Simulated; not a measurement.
Corundum Cr2O3, treated with dielectric-dependent PBE hybrid (PAW).

Settings: plane-wave cutoff 460 eV, 6×6×6 k mesh, Fermi–Dirac smearing 0.01 eV, exact-exchange fraction 0.102 as found, spin-polarised with opposed moments, scalar-relativistic PAW data made under PBE.

Cell (measured lattice):

```
Cr2O3
1.0
    2.47500     1.42894     4.52667
   -2.47500     1.42894     4.52667
    0.00000    -2.85788     4.52667
Cr O
4 6
Cartesian
  0.00000   0.00000  11.47534
  0.00000   0.00000   4.68534
  0.00000   0.00000   2.10466
  0.00000   0.00000   8.89467
  0.93434  -1.42894   5.65833
 -1.70467  -0.09469   5.65833
 -0.93434   1.42894   7.92167
 -0.77033  -1.52364   7.92167
  1.70467   0.09469   7.92167
  0.77033   1.52364   5.65833
```
Starting moments (μB, in the order of the record's atoms Cr Cr Cr Cr O O O O O O): -3.0 -3.0 3.0 3.0 0.0 0.0 0.0 0.0 0.0 0.0.

Problem. Give the computed band gap, smallest direct gap on the k points sampled, Γ–Γ gap and magnetic moment (largest site, within a sphere).

Solution. 
band gap: 3.08 eV (indirect)
smallest direct gap on the k points sampled: 3.12 eV
Γ–Γ gap: 3.39 eV
magnetic moment (largest site, within a sphere): 2.33 μB

Measured, for comparison: band gap 3.3 ± 0.1 eV (temperature not stated, not corrected to a static lattice, middle of the range; as tabulated in Medasani et al. (2019), arXiv:1904.04625).

Note: cell and atoms aren't relaxed at this level (largest force component 0.31 eV/Å, pressure 1.7 GPa).

The exchange fraction is one over the computed high-frequency dielectric constant, which comes out well above the measured one here. The fraction is thus too low, and a larger one would widen the gap, so the closeness to the measured gap is no test of the method.

Moments are spin moments.
